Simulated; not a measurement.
InSb:
```yaml
crystal:
  lattice:
    - [0.00000, 3.27803, 3.27803]
    - [3.27803, 0.00000, 3.27803]
    - [3.27803, 3.27803, 0.00000]
  atoms:
    - { symbol: Sb, position: [0.75000, 0.75000, 0.75000] }
    - { symbol: In, position: [0.00000, 0.00000, 0.00000] }
```

Relaxed with r²SCAN. Special points in fractions of this cell's reciprocal vectors: Γ (0.000, 0.000, 0.000); X (0.500, 0.000, 0.500); U (0.625, 0.250, 0.625); K (0.375, 0.375, 0.750); L (0.500, 0.500, 0.500); W (0.500, 0.250, 0.750).

**Question.** List the band energies nearest the Fermi level at these points for DFT-r²SCAN with PAW potentials.

**Answer.** In eV from the Fermi level; about four levels below and three above (degenerate sets whole), none deeper than 8.9 eV; points with the same levels are listed once.

| k | below | above |
|---|---|---|
| Γ | -0.03 -0.03 -0.03 -0.01 | 3.20 3.20 3.20 |
| X | -5.93 -2.26 -2.26 | 1.54 1.61 8.51 8.51 |
| U | -5.79 -3.09 -1.92 | 1.85 3.93 6.60 |
| L | -5.62 -1.02 -1.02 | 0.74 4.08 4.08 |
| W | -5.82 -2.84 -2.70 | 3.68 4.22 4.56 |

Space group F-43m (zinc blende). Symmetry was held in the r²SCAN relaxation; of distortions, only those at the zone centre were tested. The measured gap is 0.26 eV (E0, Γ; static lattice; as given in arXiv:2302.06325), which this level misses. The Fermi level of a semimetal is unsure by some 0.05 eV on such meshes. Spin–orbit coupling is left out wherever it is not named.

Potentials: the later of the program's two PAW sets.
